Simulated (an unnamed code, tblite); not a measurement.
**The cluster SiMo₃: which spin state is lowest**

Is the singlet the ground state of the cluster SiMo₃? Other spin states are computed and compared level by level.

The runs use the unnamed code, Gaussian basis; as each input shows.

The runs, in order: triplet, relaxed (GFN1-xTB, GFN2-xTB, PBE0-D4/def2-TZVP, PBE-D4/def2-TZVP, r2SCAN-D4/def2-TZVP, B97M-V/def2-TZVP, BHLYP-D4/def2-TZVP, LDA/def2-TZVP, LC-ωPBE/def2-TZVP, HF/def2-TZVP, PBE+5HF/def2-TZVP, PBE+10HF/def2-TZVP, PBE+15HF/def2-TZVP, PBE+35HF/def2-TZVP, PBE+50HF/def2-TZVP, RPA/def2-TZVP); quintet, relaxed (GFN1-xTB, GFN2-xTB, PBE0-D4/def2-TZVP, PBE-D4/def2-TZVP, r2SCAN-D4/def2-TZVP, B97M-V/def2-TZVP, BHLYP-D4/def2-TZVP, LDA/def2-TZVP, LC-ωPBE/def2-TZVP, HF/def2-TZVP, PBE+5HF/def2-TZVP, PBE+10HF/def2-TZVP, PBE+15HF/def2-TZVP, PBE+35HF/def2-TZVP, PBE+50HF/def2-TZVP, RPA/def2-TZVP); broken-symmetry singlet, at the geometry of the singlet (PBE0-D4/def2-TZVP, PBE-D4/def2-TZVP, r2SCAN-D4/def2-TZVP); the singlet's energies come from earlier runs.

4 further runs of the same task are left out: 4 set aside as unsound or not needed. Runs told in other sessions of the task aren't counted.

### Step 1. The geometry

The geometry is that of the singlet, from an earlier relaxation (PBE0-D4/def2-SVP). At that level it is the lowest of the isomers that a small search found.

4 atoms, charge 0, spin multiplicity 1.

Atoms are counted from 1 here; the program's logs count them from 0.

Bond lengths: Mo1–Si4 2.504 Å, Mo2–Si4 2.504 Å, Mo3–Si4 2.504 Å. Angles: Mo1–Si4–Mo2 52.8°, Mo1–Si4–Mo3 52.8°, Mo2–Si4–Mo3 52.8°.

As a file:

```
Mo   -0.99621   -0.90766    0.35725
Mo    1.13510   -0.76066   -0.27669
Mo    0.29298    0.72668    1.15333
Si   -0.43187    0.94163   -1.23389
```

Mo takes a core potential in the def2 sets. No spin-orbit coupling is included.

### Step 2. Relaxing the triplet

in.yaml

```yaml
crystal:
  periodic: [false, false, false]
  atoms:
    - {symbol: Mo, position_ang: [-0.996207, -0.907657, 0.357250]}
    - {symbol: Mo, position_ang: [1.135103, -0.760658, -0.276687]}
    - {symbol: Mo, position_ang: [0.292977, 0.726683, 1.153331]}
    - {symbol: Si, position_ang: [-0.431874, 0.941632, -1.233893]}
basis:
  gaussian: {orbitals: def2-SVP}
magnetization: {spin_polarized: true, initial_magnetization: 2}
hamiltonian: {xc: pbe0, dispersion: d4}
scf: {lower_state_search: "off"}
output: {orbitals: {seedname: orbitals}}
relax: {f_tol: 0.02, max_steps: 100}
```

Launch:

```sh
$ dft run in.yaml --threads 4 --pin off --events-out ev --progress --plain --max-ram 3916MiB
```

Log:

```text
Functional definition: PBE0
  name "PBE0"
  cite "Adamo & Barone, J. Chem. Phys. 110, 6158 (1999) doi:10.1063/1.478522"
  cite "Perdew, Burke & Ernzerhof, Phys. Rev. Lett. 77, 3865 (1996) doi:10.1103/PhysRevLett.77.3865"
  parent pbe
  parameter a = 0.25
  parameter kappa = 0.804
  parameter beta = 0.06672455060314922
  exchange = (1 - a)*pbe_x(kappa = kappa, mu = beta*pi^2/3) + a*exact_x
  correlation = pbe_c(beta = beta)
these checks for a lower state are left out or cut short: stability, starts, cluster_reference, orbital_swaps, neighbouring_geometries, increment
1272 factors; integrals over basis functions are off by at most 2.2e-4 eV
mean field evaluation 1: about -13411.5830 eV, gradient 6.6e1 eV
mean field evaluation 2: about -13049.9953 eV, gradient 2.2e2 eV
mean field evaluation 4: about -13404.9901 eV, gradient 7.9e1 eV
mean field evaluation 8: about -13432.4327 eV, gradient 5.9e0 eV
mean field evaluation 16: about -13432.8086 eV, gradient 1.6e0 eV
mean field evaluation 32: about -13433.2646 eV, gradient 2.2e-6 eV
mean field -13433.26457641 eV, -493.6633677893 hartree, gradient 3.0e-6 eV, S^2 2.134257; 0 other end points of the search recorded, 0 dependent functions left out
the calculation of the forces begins
reference -13433.26460390 eV, -493.6633687996 hartree; 29, 27 occupied and 82, 84 virtual orbitals, 1272 factors
relax step   1: F+E_penalty+E_count = -13433.50864970 eV  Δ(F+E_penalty+E_count) = +0.000e0 eV  max|allowed force component| = 1.979e0 eV/Å  Δτ_max = 0.0000 Å  (134 SCF iters, accepted)
these checks for a lower state are left out or cut short: stability, starts, cluster_reference, orbital_swaps, neighbouring_geometries, increment
1272 factors; integrals over basis functions are off by at most 1.7e-4 eV
mean field -13433.68876794 eV, -493.6789565403 hartree, gradient 2.1e-6 eV, S^2 2.228058; 0 other end points of the search recorded, 0 dependent functions left out
the calculation of the forces begins
reference -13433.68879580 eV, -493.6789575645 hartree; 29, 27 occupied and 82, 84 virtual orbitals, 1272 factors
relax step   2: F+E_penalty+E_count = -13433.93271510 eV  Δ(F+E_penalty+E_count) = -4.241e-1 eV  max|allowed force component| = 7.876e-1 eV/Å  Δτ_max = 0.1388 Å  (61 SCF iters, accepted)
these checks for a lower state are left out or cut short: stability, starts, cluster_reference, orbital_swaps, neighbouring_geometries, increment
1272 factors; integrals over basis functions are off by at most 2.0e-4 eV
mean field -13433.76959133 eV, -493.6819267452 hartree, gradient 3.3e-6 eV, S^2 2.188071; 0 other end points of the search recorded, 0 dependent functions left out
the calculation of the forces begins
reference -13433.76961924 eV, -493.6819277710 hartree; 29, 27 occupied and 82, 84 virtual orbitals, 1272 factors
relax step   3: F+E_penalty+E_count = -13434.01346120 eV  Δ(F+E_penalty+E_count) = -8.075e-2 eV  max|allowed force component| = 6.843e-1 eV/Å  Δτ_max = 0.0783 Å  (52 SCF iters, accepted)
these checks for a lower state are left out or cut short: stability, starts, cluster_reference, orbital_swaps, neighbouring_geometries, increment
1272 factors; integrals over basis functions are off by at most 1.9e-4 eV
mean field evaluation 64: about -13433.8307 eV, gradient 2.1e-6 eV
mean field -13433.83067391 eV, -493.6841714886 hartree, gradient 2.1e-6 eV, S^2 2.173620; 0 other end points of the search recorded, 0 dependent functions left out
the calculation of the forces begins
reference -13433.83070178 eV, -493.6841725131 hartree; 29, 27 occupied and 82, 84 virtual orbitals, 1272 factors
relax step   4: F+E_penalty+E_count = -13434.07459325 eV  Δ(F+E_penalty+E_count) = -6.113e-2 eV  max|allowed force component| = 6.202e-1 eV/Å  Δτ_max = 0.0471 Å  (55 SCF iters, accepted)
these checks for a lower state are left out or cut short: stability, starts, cluster_reference, orbital_swaps, neighbouring_geometries, increment
1272 factors; integrals over basis functions are off by at most 2.9e-4 eV
mean field -13433.83572085 eV, -493.6843569604 hartree, gradient 3.8e-6 eV, S^2 2.181609; 0 other end points of the search recorded, 0 dependent functions left out
the calculation of the forces begins
reference -13433.83574878 eV, -493.6843579867 hartree; 29, 27 occupied and 82, 84 virtual orbitals, 1272 factors
relax step   5: F+E_penalty+E_count = -13434.07977726 eV  Δ(F+E_penalty+E_count) = -5.184e-3 eV  max|allowed force component| = 1.301e0 eV/Å  Δτ_max = 0.1944 Å  (59 SCF iters, accepted)
these checks for a lower state are left out or cut short: stability, starts, cluster_reference, orbital_swaps, neighbouring_geometries, increment
1272 factors; integrals over basis functions are off by at most 2.2e-4 eV
mean field -13433.76354404 eV, -493.6817045115 hartree, gradient 2.5e-6 eV, S^2 2.248152; 0 other end points of the search recorded, 0 dependent functions left out
the calculation of the forces begins
reference -13433.76357177 eV, -493.6817055304 hartree; 29, 27 occupied and 82, 84 virtual orbitals, 1272 factors
relax step   6: F+E_penalty+E_count = -13434.00752083 eV  Δ(F+E_penalty+E_count) = +7.226e-2 eV  max|allowed force component| = 1.158e0 eV/Å  Δτ_max = 0.1522 Å  (60 SCF iters, rejected (line search))
these checks for a lower state are left out or cut short: stability, starts, cluster_reference, orbital_swaps, neighbouring_geometries, increment
1272 factors; integrals over basis functions are off by at most 2.4e-4 eV
mean field evaluation 96: about -13433.9110 eV, gradient 2.5e-6 eV
mean field -13433.91102009 eV, -493.6871241562 hartree, gradient 3.3e-6 eV, S^2 2.177830; 0 other end points of the search recorded, 0 dependent functions left out
the calculation of the forces begins
reference -13433.91104806 eV, -493.6871251841 hartree; 29, 27 occupied and 82, 84 virtual orbitals, 1272 factors
relax step   7: F+E_penalty+E_count = -13434.15491388 eV  Δ(F+E_penalty+E_count) = -7.514e-2 eV  max|allowed force component| = 2.606e-1 eV/Å  Δτ_max = 0.0743 Å  (56 SCF iters, accepted)
these checks for a lower state are left out or cut short: stability, starts, cluster_reference, orbital_swaps, neighbouring_geometries, increment
1272 factors; integrals over basis functions are off by at most 2.4e-4 eV
mean field -13433.90310985 eV, -493.6868334604 hartree, gradient 2.9e-6 eV, S^2 2.136280; 0 other end points of the search recorded, 0 dependent functions left out
the calculation of the forces begins
reference -13433.90313766 eV, -493.6868344825 hartree; 29, 27 occupied and 82, 84 virtual orbitals, 1272 factors
relax step   8: F+E_penalty+E_count = -13434.14708015 eV  Δ(F+E_penalty+E_count) = +7.834e-3 eV  max|allowed force component| = 5.860e-1 eV/Å  Δτ_max = 0.0395 Å  (54 SCF iters, rejected (line search))
these checks for a lower state are left out or cut short: stability, starts, cluster_reference, orbital_swaps, neighbouring_geometries, increment
1272 factors; integrals over basis functions are off by at most 2.4e-4 eV
mean field -13433.91754020 eV, -493.6873637659 hartree, gradient 6.1e-6 eV, S^2 2.163284; 0 other end points of the search recorded, 0 dependent functions left out
the calculation of the forces begins
reference -13433.91756810 eV, -493.6873647912 hartree; 29, 27 occupied and 82, 84 virtual orbitals, 1272 factors
relax step   9: F+E_penalty+E_count = -13434.16151439 eV  Δ(F+E_penalty+E_count) = -6.601e-3 eV  max|allowed force component| = 3.293e-2 eV/Å  Δτ_max = 0.0197 Å  (50 SCF iters, accepted)
these checks for a lower state are left out or cut short: stability, starts, cluster_reference, orbital_swaps, neighbouring_geometries, increment
1272 factors; integrals over basis functions are off by at most 2.4e-4 eV
mean field -13433.91773221 eV, -493.6873708221 hartree, gradient 2.6e-6 eV, S^2 2.162089; 0 other end points of the search recorded, 0 dependent functions left out
the calculation of the forces begins
reference -13433.91776011 eV, -493.6873718476 hartree; 29, 27 occupied and 82, 84 virtual orbitals, 1272 factors
relax step  10: F+E_penalty+E_count = -13434.16169982 eV  Δ(F+E_penalty+E_count) = -1.854e-4 eV  max|allowed force component| = 3.417e-2 eV/Å  Δτ_max = 0.0028 Å  (55 SCF iters, accepted)
these checks for a lower state are left out or cut short: stability, starts, cluster_reference, orbital_swaps, neighbouring_geometries, increment
1272 factors; integrals over basis functions are off by at most 2.5e-4 eV
mean field evaluation 128: about -13433.8091 eV, gradient 5.3e-2 eV
mean field -13433.91678660 eV, -493.6873360717 hartree, gradient 2.3e-6 eV, S^2 2.159952; 0 other end points of the search recorded, 0 dependent functions left out
the calculation of the forces begins
reference -13433.91681454 eV, -493.6873370985 hartree; 29, 27 occupied and 82, 84 virtual orbitals, 1272 factors
relax step  11: F+E_penalty+E_count = -13434.16074306 eV  Δ(F+E_penalty+E_count) = +9.568e-4 eV  max|allowed force component| = 9.115e-2 eV/Å  Δτ_max = 0.0150 Å  (50 SCF iters, rejected (line search))
these checks for a lower state are left out or cut short: stability, starts, cluster_reference, orbital_swaps, neighbouring_geometries, increment
1272 factors; integrals over basis functions are off by at most 2.4e-4 eV
mean field -13433.91807717 eV, -493.6873834992 hartree, gradient 2.1e-6 eV, S^2 2.163202; 0 other end points of the search recorded, 0 dependent functions left out
the calculation of the forces begins
reference -13433.91810508 eV, -493.6873845250 hartree; 29, 27 occupied and 82, 84 virtual orbitals, 1272 factors
relax step  12: F+E_penalty+E_count = -13434.16204475 eV  Δ(F+E_penalty+E_count) = -3.449e-4 eV  max|allowed force component| = 2.093e-2 eV/Å  Δτ_max = 0.0075 Å  (51 SCF iters, accepted)
these checks for a lower state are left out or cut short: stability, starts, cluster_reference, orbital_swaps, neighbouring_geometries, increment
1272 factors; integrals over basis functions are off by at most 2.5e-4 eV
mean field -13433.91742035 eV, -493.6873593616 hartree, gradient 1.9e-6 eV, S^2 2.160165; 0 other end points of the search recorded, 0 dependent functions left out
the calculation of the forces begins
reference -13433.91744827 eV, -493.6873603877 hartree; 29, 27 occupied and 82, 84 virtual orbitals, 1272 factors
relax step  13: F+E_penalty+E_count = -13434.16138535 eV  Δ(F+E_penalty+E_count) = +6.594e-4 eV  max|allowed force component| = 1.094e-1 eV/Å  Δτ_max = 0.0128 Å  (49 SCF iters, rejected (line search))
these checks for a lower state are left out or cut short: stability, starts, cluster_reference, orbital_swaps, neighbouring_geometries, increment
1272 factors; integrals over basis functions are off by at most 2.4e-4 eV
mean field evaluation 160: about -13433.9183 eV, gradient 5.2e-5 eV
mean field -13433.91825041 eV, -493.6873898658 hartree, gradient 2.0e-6 eV, S^2 2.163936; 0 other end points of the search recorded, 0 dependent functions left out
the calculation of the forces begins
reference -13433.91827833 eV, -493.6873908916 hartree; 29, 27 occupied and 82, 84 virtual orbitals, 1272 factors
relax step  14: F+E_penalty+E_count = -13434.16221876 eV  Δ(F+E_penalty+E_count) = -1.740e-4 eV  max|allowed force component| = 1.243e-2 eV/Å  Δτ_max = 0.0064 Å  (51 SCF iters, accepted)
Total energy: -13434.16224667 eV, -493.6963565630 hartree
Atom 0 at    -1.036427    -0.987648     0.216078 Å, force     0.001235    -0.003358    -0.004969 eV/Å
Atom 1 at     1.128468    -0.794213    -0.158203 Å, force    -0.004775    -0.004449    -0.005839 eV/Å
Atom 2 at     0.410680     0.816118     1.106087 Å, force     0.000675     0.012433     0.005810 eV/Å
Atom 3 at    -0.502722     0.965744    -1.163960 Å, force     0.002865    -0.004625     0.004998 eV/Å
Dipole moment:     0.058359    -0.300802     0.476023 e Å
Checks for a lower state left out: stability, starts, cluster_reference, orbital_swaps, neighbouring_geometries, increment
```

Run time: 32 s. Hardware: 4 threads of Intel Xeon 6975P-C, shared host.

Relaxation path: (the energy doesn't fall at every step)

| step | energy from step 1 (eV) | largest force component (eV/Å) |
| --- | --- | --- |
| 1 | 0.0000 | 1.9791 |
| 2 | -0.4241 | 0.7876 |
| 3 | -0.5048 | 0.6843 |
| 4 | -0.5659 | 0.6202 |
| 5 | -0.5711 | 1.3014 |
| 6 | -0.4989 | 1.1584 |
| 7 | -0.6463 | 0.2606 |
| 8 | -0.6384 | 0.5860 |
| 9 | -0.6529 | 0.0329 |
| 10 | -0.6531 | 0.0342 |
| 11 | -0.6521 | 0.0912 |
| 12 | -0.6534 | 0.0209 |
| 13 | -0.6527 | 0.1094 |
| 14 | -0.6536 | 0.0124 |

Close pairs (by a distance rule), those that changed most:

| bond | before (Å) | after (Å) | change (Å) |
| --- | --- | --- | --- |
| Mo1–Mo3 | 2.229 | 2.478 | +0.249 |
| Mo2–Si4 | 2.504 | 2.602 | +0.098 |
| Mo2–Mo3 | 2.229 | 2.170 | -0.059 |
| Mo1–Si4 | 2.504 | 2.451 | -0.053 |
| Mo3–Si4 | 2.504 | 2.451 | -0.053 |
| Mo1–Mo2 | 2.228 | 2.206 | -0.023 |

### Step 3. Triplet, first pass, PBE0-D4/def2-SVP

start.molden holds the orbitals of an earlier run on this state, given as this run's starting guess.

in.yaml

```yaml
crystal:
  periodic: [false, false, false]
  atoms:
    - {symbol: Mo, position_ang: [-1.036427, -0.987648, 0.216078]}
    - {symbol: Mo, position_ang: [1.128468, -0.794213, -0.158203]}
    - {symbol: Mo, position_ang: [0.410680, 0.816118, 1.106087]}
    - {symbol: Si, position_ang: [-0.502722, 0.965744, -1.163960]}
basis:
  gaussian: {orbitals: def2-SVP, initial_orbitals: start.molden}
magnetization: {spin_polarized: true, initial_magnetization: 2}
hamiltonian: {xc: pbe0, dispersion: d4}
output: {orbitals: {seedname: orbitals}}
```

Same command.

Log, shortened:

```text
Functional definition: PBE0
  name "PBE0"
  cite "Adamo & Barone, J. Chem. Phys. 110, 6158 (1999) doi:10.1063/1.478522"
  cite "Perdew, Burke & Ernzerhof, Phys. Rev. Lett. 77, 3865 (1996) doi:10.1103/PhysRevLett.77.3865"
  parent pbe
[...]
1147 factors; integrals over basis functions are off by at most 7.3e-4 eV
[...]
mean field -13433.91821939 eV, -493.6873887257 hartree, gradient 1.4e-5 eV, S^2 2.163936; 7 other end points of the search recorded, 0 dependent functions left out
reference -13433.91824733 eV, -493.6873897525 hartree; 29, 27 occupied and 82, 84 virtual orbitals, 1147 factors
Total energy: -13434.16221567 eV, -493.6963554238 hartree
```

Wall time 5.5 s (4 threads of Intel Xeon 6975P-C, shared host).

From the report: HOMO -4.78 eV, LUMO -2.48 eV (over both spins); ⟨S²⟩ 2.164 (pure: 2.00). Doubts: spin contamination.

### Step 4. Triplet, GFN1-xTB

Tight binding, by tblite at 300 K electronic temperature and without a spin-polarisation term:

```python
tblite.interface.Calculator('GFN1-xTB', numbers, positions, charge=0, uhf=2).singlepoint()
```

Energy -216.6622 eV.

### Step 5. Triplet, GFN2-xTB

Tight binding, by tblite at 300 K electronic temperature and without a spin-polarisation term:

```python
tblite.interface.Calculator('GFN2-xTB', numbers, positions, charge=0, uhf=2).singlepoint()
```

Energy -210.3550 eV.

### Step 6. Triplet, PBE0-D4/def2-TZVP

Edit in.yaml of step 3 so:

```diff
@@ -8,5 +8,6 @@
 basis:
-  gaussian: {orbitals: def2-SVP, initial_orbitals: start.molden}
+  gaussian: {orbitals: def2-TZVP, initial_orbitals: start.molden}
 magnetization: {spin_polarized: true, initial_magnetization: 2}
 hamiltonian: {xc: pbe0, dispersion: d4}
+scf: {omitted_lower_state_checks: [starts]}
 output: {orbitals: {seedname: orbitals}}
```

Launched as before.

Log, shortened:

```text
Functional definition: PBE0
  name "PBE0"
  cite "Adamo & Barone, J. Chem. Phys. 110, 6158 (1999) doi:10.1063/1.478522"
  cite "Perdew, Burke & Ernzerhof, Phys. Rev. Lett. 77, 3865 (1996) doi:10.1103/PhysRevLett.77.3865"
  parent pbe
[...]
1402 factors; their error is unknown
[...]
mean field -13438.55668978 eV, -493.8578493684 hartree, gradient 2.8e-6 eV, S^2 2.172762; 0 other end points of the search recorded, 0 dependent functions left out
reference -13438.55671806 eV, -493.8578504079 hartree; 29, 27 occupied and 128, 130 virtual orbitals, 1402 factors
Total energy: -13438.80068641 eV, -493.8668160792 hartree
Checks for a lower state left out: starts
```

It took 8 s on 4 threads of Intel Xeon 6975P-C, shared host; peak memory 0.83 GiB.

HOMO -4.72 eV, LUMO -2.43 eV (over both spins); ⟨S²⟩ 2.173 (pure: 2.00). Doubts: spin contamination.

### Step 7. Triplet, PBE-D4/def2-TZVP

Edit in.yaml of step 6 so:

```diff
@@ -10,3 +10,3 @@
 magnetization: {spin_polarized: true, initial_magnetization: 2}
-hamiltonian: {xc: pbe0, dispersion: d4}
+hamiltonian: {xc: pbe, dispersion: d4}
 scf: {omitted_lower_state_checks: [starts]}
```

Same command.

Log, shortened:

```text
Functional definition: PBE
  name "PBE"
  cite "Perdew, Burke & Ernzerhof, Phys. Rev. Lett. 77, 3865 (1996) doi:10.1103/PhysRevLett.77.3865"
  parent pbe
[...]
1176 factors; their error is unknown
[...]
mean field -13443.01560257 eV, -494.0217113913 hartree, gradient 1.8e-5 eV, S^2 2.027731; 0 other end points of the search recorded, 0 dependent functions left out
reference -13443.01564015 eV, -494.0217127721 hartree; 29, 27 occupied and 128, 130 virtual orbitals, 1176 factors
Total energy: -13443.30433748 eV, -494.0323222035 hartree
Checks for a lower state left out: starts
```

Wall time 2.1 s (4 threads of Intel Xeon 6975P-C, shared host).

From the report: HOMO -3.71 eV, LUMO -3.42 eV (over both spins); ⟨S²⟩ 2.028 (pure: 2.00).

### Step 8. Triplet, r2SCAN-D4/def2-TZVP

Edit in.yaml of step 7 so:

```diff
@@ -10,3 +10,3 @@
 magnetization: {spin_polarized: true, initial_magnetization: 2}
-hamiltonian: {xc: pbe, dispersion: d4}
+hamiltonian: {xc: r2scan, dispersion: d4}
 scf: {omitted_lower_state_checks: [starts]}
```

Same command.

Log, shortened:

```text
Functional definition: r2SCAN
  name "r2SCAN"
  cite "Furness, Kaplan, Ning, Perdew & Sun, J. Phys. Chem. Lett. 11, 8208 (2020) doi:10.1021/acs.jpclett.0c02405"
  cite "Furness, Kaplan, Ning, Perdew & Sun, J. Phys. Chem. Lett. 11, 9248 (2020) doi:10.1021/acs.jpclett.0c03077"
  parent r2scan
[...]
1176 factors; their error is unknown
[...]
mean field -13445.72272782 eV, -494.1211964092 hartree, gradient 2.2e-5 eV, S^2 2.101409; 0 other end points of the search recorded, 0 dependent functions left out
reference -13445.72275535 eV, -494.1211974209 hartree; 29, 27 occupied and 128, 130 virtual orbitals, 1176 factors
Total energy: -13445.77032506 eV, -494.1229455754 hartree
Checks for a lower state left out: starts
```

Wall time 5.5 s (4 threads of Intel Xeon 6975P-C, shared host).

HOMO -4.00 eV, LUMO -3.12 eV (over both spins); ⟨S²⟩ 2.101 (pure: 2.00).

### Step 9. Triplet, B97M-V/def2-TZVP

Edit in.yaml of step 8 so:

```diff
@@ -10,3 +10,3 @@
 magnetization: {spin_polarized: true, initial_magnetization: 2}
-hamiltonian: {xc: r2scan, dispersion: d4}
+hamiltonian: {xc: {name: B97M-V}}
 scf: {omitted_lower_state_checks: [starts]}
```

Launched as before.

Log, shortened:

```text
Functional definition: B97M-V
  name "B97M-V"
  cite "Mardirossian & Head-Gordon, J. Chem. Phys. 142, 074111 (2015) doi:10.1063/1.4907719"
  cite "Becke, J. Chem. Phys. 107, 8554 (1997) doi:10.1063/1.475007"
  cite "Vydrov & Van Voorhis, J. Chem. Phys. 133, 244103 (2010) doi:10.1063/1.3521275"
  # Of w^i u^j: cxij and so on, Table III.
[...]
  gx(w, u) = cx00 + cx01*u + cx02*u^2 + (cx10 + cx11*u)*w
[...]
      + integral(e_c_pw_mod_opposite_spin*gos(b97_w_opposite, b97_u_opposite)) + vv10(b, c)
[...]
1176 factors; their error is unknown
[...]
mean field -13441.19089767 eV, -493.9546547229 hartree, gradient 1.9e-5 eV, S^2 2.091391; 0 other end points of the search recorded, 0 dependent functions left out
reference -13441.19095242 eV, -493.9546567348 hartree; 29, 27 occupied and 128, 130 virtual orbitals, 1176 factors
Total energy: -13441.19095242 eV, -493.9546567348 hartree
Checks for a lower state left out: starts
```

Wall time 8 s (4 threads of Intel Xeon 6975P-C, shared host); peak memory 0.62 GiB.

HOMO -3.89 eV, LUMO -3.23 eV (over both spins); ⟨S²⟩ 2.091 (pure: 2.00).

[end of part 1 of 3]
